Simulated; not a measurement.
**C₃H₄O₂: one molecule under many settings**

Aim: run C₃H₄O₂ under a spread of inputs, and see what each costs and gives.

The runs use an electronic-structure code, Gaussian basis; the settings change from run to run.

## Step 1: The relaxed structure

The geometry comes from an earlier relaxation with PBE0-D4 in a triple-zeta def2 set; it is a stationary point, not always the lowest conformer.

9 atoms, charge 0, spin multiplicity 1.

Atoms are counted from 1 here; the program's logs count them from 0.

Bond lengths: C1–O2 1.440 Å, C1–H6 1.089 Å, C1–H7 1.089 Å, C1–H8 1.089 Å, O2–C3 1.277 Å, C3–C4 1.468 Å, C4–O5 1.208 Å, C4–H9 1.116 Å. Angles: O2–C1–H6 107.3°, O2–C1–H7 107.1°, O2–C1–H8 108.9°, H6–C1–H7 110.0°, H6–C1–H8 111.7°, H7–C1–H8 111.6°, C1–O2–C3 117.1°, O2–C3–C4 113.1°, C3–C4–O5 123.1°, C3–C4–H9 113.9°, O5–C4–H9 122.3°.

## Step 2: B3LYP5/def2-SVPD

This run has finite nuclei, a point charge of 1.00 e beside it.

Input file in.yaml:

```yaml
crystal:
  periodic: [false, false, false]
  atoms:
    - {symbol: C, position_ang: [-1.615358, 0.137193, -0.011597]}
    - {symbol: O, position_ang: [-0.215013, 0.327061, -0.286632]}
    - {symbol: C, position_ang: [0.605775, -0.455730, 0.301135]}
    - {symbol: C, position_ang: [2.008868, -0.157133, -0.008444]}
    - {symbol: O, position_ang: [2.674723, 0.619376, 0.634093]}
    - {symbol: H, position_ang: [-2.109445, -0.055592, -0.963053]}
    - {symbol: H, position_ang: [-1.986660, 1.065863, 0.419839]}
    - {symbol: H, position_ang: [-1.728729, -0.698630, 0.677354]}
    - {symbol: H, position_ang: [2.454239, -0.828907, -0.779793]}
basis:
  gaussian: {orbitals: def2-SVPD, nuclear_model: gaussian, point_charges: [{charge: 1.00, position_ang: [7.153, 0.368, 0.873]}]}
hamiltonian: {xc: {name: B3LYP5}}
output: {forces: true}
```

Command:

```sh
$ dft run in.yaml --threads 2 --pin off --events-out ev --progress --plain --max-ram 4352MiB
```

Standard output, shortened:

```text
Functional definition: B3LYP5
  name "B3LYP5"
  cite "Stephens, Devlin, Chabalowski & Frisch, J. Phys. Chem. 98, 11623 (1994) doi:10.1021/j100096a001"
  cite "Becke, Phys. Rev. A 38, 3098 (1988) doi:10.1103/PhysRevA.38.3098"
  cite "Lee, Yang & Parr, Phys. Rev. B 37, 785 (1988) doi:10.1103/PhysRevB.37.785"
  cite "Vosko, Wilk & Nusair, Can. J. Phys. 58, 1200 (1980) doi:10.1139/p80-159"
[...]
1133 factors; their error is unknown
[...]
mean field -7258.41454765 eV, -266.7418146960 hartree, gradient 5.1e-5 eV, S^2 0.000000; 0 other end points of the search recorded, 0 dependent functions left out
[...]
reference -7258.41480315 eV, -266.7418240855 hartree; 19, 19 occupied and 119, 119 virtual orbitals, 1133 factors
Total energy: -7258.41480315 eV, -266.7418240855 hartree
Atom 0 at    -1.615358     0.137193    -0.011597 Å, force    -0.326197     0.054460    -0.027882 eV/Å
Atom 1 at    -0.215013     0.327061    -0.286632 Å, force     0.093266    -0.149268     0.106175 eV/Å
Atom 2 at     0.605775    -0.455730     0.301135 Å, force     0.268011     0.170220    -0.195203 eV/Å
Atom 3 at     2.008868    -0.157133    -0.008444 Å, force    -0.682312    -0.653813    -0.313596 eV/Å
Atom 4 at     2.674723     0.619376     0.634093 Å, force     0.974565     0.679846     0.571626 eV/Å
Atom 5 at    -2.109445    -0.055592    -0.963053 Å, force    -0.109678    -0.036480    -0.216165 eV/Å
Atom 6 at    -1.986660     1.065863     0.419839 Å, force    -0.084217     0.218154     0.090725 eV/Å
Atom 7 at    -1.728729    -0.698630     0.677354 Å, force    -0.040970    -0.173515     0.143715 eV/Å
Atom 8 at     2.454239    -0.828907    -0.779793 Å, force     0.075943    -0.145305    -0.176147 eV/Å
Dipole moment:    -1.068441    -0.174348    -0.420029 e Å
```

Wall time 2.9 s (2 threads of Arm Neoverse V1, shared host); peak memory 0.27 GiB.

Largest force 1.319 eV/Å, dipole 5.58 D.

## Step 3: B2GP-PLYP/aug-cc-pVTZ

in.yaml, as its differences from that of step 2:

```diff
@@ -13,4 +13,3 @@
 basis:
-  gaussian: {orbitals: def2-SVPD, nuclear_model: gaussian, point_charges: [{charge: 1.00, position_ang: [7.153, 0.368, 0.873]}]}
-hamiltonian: {xc: {name: B3LYP5}}
-output: {forces: true}
+  gaussian: {orbitals: aug-cc-pVTZ}
+hamiltonian: {xc: {name: B2GP-PLYP}}
```

The command is unchanged.

Standard output, shortened:

```text
Functional definition: B2GP-PLYP
  name "B2GP-PLYP"
  cite "Karton, Tarnopolsky, Lamère, Schatz & Martin, J. Phys. Chem. A 112, 12868 (2008) doi:10.1021/jp801805p"
  cite "Becke, Phys. Rev. A 38, 3098 (1988) doi:10.1103/PhysRevA.38.3098"
  cite "Lee, Yang & Parr, Phys. Rev. B 37, 785 (1988) doi:10.1103/PhysRevB.37.785"
[...]
1886 factors; integrals over basis functions are off by at most 8.6e-4 eV
[...]
mean field -7252.14031187 eV, -266.5112407841 hartree, gradient 5.6e-6 eV, S^2 0.000000; 0 other end points of the search recorded, 0 dependent functions left out
5 core orbitals not correlated: weight in the atoms' cores, before any rotation towards them, 1.000 or more for the frozen orbitals, at most 0.000 for the correlated occupied ones
reference -7252.14045098 eV, -266.5112458961 hartree; 14, 14 occupied and 303, 303 virtual orbitals, 1886 factors
second order -29.64682268 eV of doubles, -0.00000000 eV of singles
Total energy: -7262.81330714 eV, -266.9034661259 hartree
```

Wall time 21 s (2 threads of Arm Neoverse V1, shared host); peak memory 1.2 GiB.

## Step 4: revPBE0/aug-cc-pVDZ

Set apart from the defaults: coordinates scaled by 1.12, D3(BJ) with three-body dispersion, high accuracy.

Input file in.yaml:

```yaml
crystal:
  periodic: [false, false, false]
  atoms:
    - {symbol: C, position_ang: [-1.809202, 0.153657, -0.012989]}
    - {symbol: O, position_ang: [-0.240815, 0.366308, -0.321028]}
    - {symbol: C, position_ang: [0.678468, -0.510418, 0.337271]}
    - {symbol: C, position_ang: [2.249932, -0.175989, -0.009457]}
    - {symbol: O, position_ang: [2.995690, 0.693702, 0.710184]}
    - {symbol: H, position_ang: [-2.362578, -0.062263, -1.078620]}
    - {symbol: H, position_ang: [-2.225059, 1.193766, 0.470220]}
    - {symbol: H, position_ang: [-1.936176, -0.782465, 0.758636]}
    - {symbol: H, position_ang: [2.748748, -0.928376, -0.873368]}
basis:
  gaussian: {orbitals: aug-cc-pVDZ}
hamiltonian: {xc: {name: revPBE0}, dispersion: d3bjatm}
accuracy: high
output: {forces: true}
```

Same command.

Standard output, shortened:

```text
Functional definition: revPBE0
  name "revPBE0"
  cite "Zhang & Yang, Phys. Rev. Lett. 80, 890 (1998) doi:10.1103/PhysRevLett.80.890"
  cite "Adamo & Barone, J. Chem. Phys. 110, 6158 (1999) doi:10.1063/1.478522"
  cite "Perdew, Burke & Ernzerhof, Phys. Rev. Lett. 77, 3865 (1996) doi:10.1103/PhysRevLett.77.3865"
[...]
3046 factors; integrals over basis functions are off by at most 3.6e-9 eV
[...]
mean field -7261.70274319 eV, -266.8626536533 hartree, gradient 3.7e-8 eV, S^2 0.000000; 0 other end points of the search recorded, 0 dependent functions left out
[...]
reference -7261.70275016 eV, -266.8626539096 hartree; 19, 19 occupied and 132, 132 virtual orbitals, 3046 factors
Total energy: -7261.98363955 eV, -266.8729764040 hartree
Atom 0 at    -1.809202     0.153657    -0.012989 Å, force    -0.107152    -0.341615     0.285078 eV/Å
Atom 1 at    -0.240815     0.366308    -0.321028 Å, force     1.029444    -2.711984     2.243414 eV/Å
Atom 2 at     0.678468    -0.510418     0.337271 Å, force    -1.051194     2.953630    -2.140202 eV/Å
Atom 3 at     2.249932    -0.175989    -0.009457 Å, force     2.178170     3.272045     2.135635 eV/Å
Atom 4 at     2.995690     0.693702     0.710184 Å, force    -4.436453    -5.264502    -4.145855 eV/Å
Atom 5 at    -2.362578    -0.062263    -1.078620 Å, force     1.668187     0.542546     2.594445 eV/Å
Atom 6 at    -2.225059     1.193766     0.470220 Å, force     1.334988    -2.557904    -1.228083 eV/Å
Atom 7 at    -1.936176    -0.782465     0.758636 Å, force     0.498991     2.347177    -1.951595 eV/Å
Atom 8 at     2.748748    -0.928376    -0.873368 Å, force    -1.114981     1.760607     2.207164 eV/Å
Dipole moment:    -0.882371    -0.232843    -0.380912 e Å
```

Run time: 13 s. Hardware: 2 threads of Arm Neoverse V1, shared host; peak memory 0.69 GiB.

Largest force 8.036 eV/Å, dipole 4.75 D.

## Step 5: wB97/cc-pVTZ-DK

This run has atoms shaken by 0.08 Å, a point charge of 2.00 e beside it.

Input file in.yaml:

```yaml
crystal:
  periodic: [false, false, false]
  atoms:
    - {symbol: C, position_ang: [-1.631301, 0.111024, -0.156787]}
    - {symbol: O, position_ang: [-0.207498, 0.287862, -0.376763]}
    - {symbol: C, position_ang: [0.520481, -0.500687, 0.241569]}
    - {symbol: C, position_ang: [2.058050, -0.209987, -0.028255]}
    - {symbol: O, position_ang: [2.559805, 0.669038, 0.531224]}
    - {symbol: H, position_ang: [-2.066197, 0.021448, -0.996091]}
    - {symbol: H, position_ang: [-1.926429, 1.082542, 0.445175]}
    - {symbol: H, position_ang: [-1.693680, -0.692575, 0.847138]}
    - {symbol: H, position_ang: [2.300821, -0.896613, -0.725011]}
basis:
  gaussian: {orbitals: cc-pVTZ-DK, point_charges: [{charge: 2.00, position_ang: [7.489, -0.123, -0.267]}]}
hamiltonian: {xc: {name: wB97}}
```

Same command.

Standard output, shortened:

```text
Functional definition: wB97
  name "wB97"
  cite "Chai & Head-Gordon, J. Chem. Phys. 128, 084106 (2008) doi:10.1063/1.2834918"
  cite "Becke, J. Chem. Phys. 107, 8554 (1997) doi:10.1063/1.475007"
[...]
  # The coefficients of nought are those of the uniform gas.
[...]
      + integral(e_c_pw_opposite_spin*poly(b97_u_opposite, 1, cos1, cos2, cos3, cos4))
1069 factors; their error is unknown
320 factors; integrals over basis functions are off by at most 2.0e-5 eV
[...]
mean field -7270.54984868 eV, -267.1877787832 hartree, gradient 7.2e-5 eV, S^2 0.000000; 0 other end points of the search recorded, 0 dependent functions left out
reference -7270.54983973 eV, -267.1877784543 hartree; 19, 19 occupied and 187, 187 virtual orbitals, 1069 factors
Total energy: -7270.54983973 eV, -267.1877784543 hartree
Relativity: scalar
```

Wall time 6.5 s (2 threads of Arm Neoverse V1, shared host); peak memory 0.32 GiB.

## Step 6: r2SCAN0/def2-TZVP

Set apart from the defaults: charge -1, multiplicity 2, D3(BJ) dispersion, the search for lower states set to full.

Input file in.yaml:

```yaml
crystal:
  periodic: [false, false, false]
  atoms:
    - {symbol: C, position_ang: [-1.615358, 0.137193, -0.011597]}
    - {symbol: O, position_ang: [-0.215013, 0.327061, -0.286632]}
    - {symbol: C, position_ang: [0.605775, -0.455730, 0.301135]}
    - {symbol: C, position_ang: [2.008868, -0.157133, -0.008444]}
    - {symbol: O, position_ang: [2.674723, 0.619376, 0.634093]}
    - {symbol: H, position_ang: [-2.109445, -0.055592, -0.963053]}
    - {symbol: H, position_ang: [-1.986660, 1.065863, 0.419839]}
    - {symbol: H, position_ang: [-1.728729, -0.698630, 0.677354]}
    - {symbol: H, position_ang: [2.454239, -0.828907, -0.779793]}
basis:
  gaussian: {orbitals: def2-TZVP}
total_charge: -1
magnetization: {spin_polarized: true, initial_magnetization: 1}
hamiltonian: {xc: {name: r2SCAN0}, dispersion: d3bj}
scf: {lower_state_search: full}
output: {forces: true}
```

Same command.

Standard output, shortened:

```text
Warning: the engine holds no damping parameters fitted to this dispersion correction and functional, so the run takes those fitted to r2scan0 beside the three-body term, which d3bj leaves out (hamiltonian.dispersion, under Limitations)
Functional definition: r2SCAN0
  name "r2SCAN0"
  cite "Bursch, Neugebauer, Ehlert & Grimme, J. Chem. Phys. 156, 134105 (2022) doi:10.1063/5.0086040"
  cite "Furness, Kaplan, Ning, Perdew & Sun, J. Phys. Chem. Lett. 11, 8208 (2020) doi:10.1021/acs.jpclett.0c02405"
  cite "Furness, Kaplan, Ning, Perdew & Sun, J. Phys. Chem. Lett. 11, 9248 (2020) doi:10.1021/acs.jpclett.0c03077"
  parent r2scan
[...]
1018 factors; their error is unknown
[...]
mean field -7264.31190089 eV, -266.9585384301 hartree, gradient 5.8e-5 eV, S^2 0.771346; 6 other end points of the search recorded, 0 dependent functions left out
[...]
reference -7264.31191065 eV, -266.9585387888 hartree; 20, 19 occupied and 159, 160 virtual orbitals, 1018 factors
Total energy: -7264.35462832 eV, -266.9601086344 hartree
Atom 0 at    -1.615358     0.137193    -0.011597 Å, force     1.663512     0.273252    -0.291041 eV/Å
Atom 1 at    -0.215013     0.327061    -0.286632 Å, force    -4.948992     3.377038    -2.300927 eV/Å
Atom 2 at     0.605775    -0.455730     0.301135 Å, force     4.050337    -3.593798     1.781942 eV/Å
Atom 3 at     2.008868    -0.157133    -0.008444 Å, force    -2.462242    -0.709126     0.657102 eV/Å
Atom 4 at     2.674723     0.619376     0.634093 Å, force     1.619913     0.795336     0.137994 eV/Å
Atom 5 at    -2.109445    -0.055592    -0.963053 Å, force    -0.223779    -0.080469     0.007066 eV/Å
Atom 6 at    -1.986660     1.065863     0.419839 Å, force    -0.230992    -0.012924     0.096282 eV/Å
Atom 7 at    -1.728729    -0.698630     0.677354 Å, force    -0.038428    -0.009895    -0.000991 eV/Å
Atom 8 at     2.454239    -0.828907    -0.779793 Å, force     0.570672    -0.039414    -0.087428 eV/Å
Dipole moment:    -0.793811     0.206158    -0.432532 e Å
```

It took 32 s on 2 threads of Arm Neoverse V1, shared host; peak memory 0.51 GiB.

Largest force 6.418 eV/Å, ⟨S²⟩ 0.771.

(Part 1 of 2 ends here.)
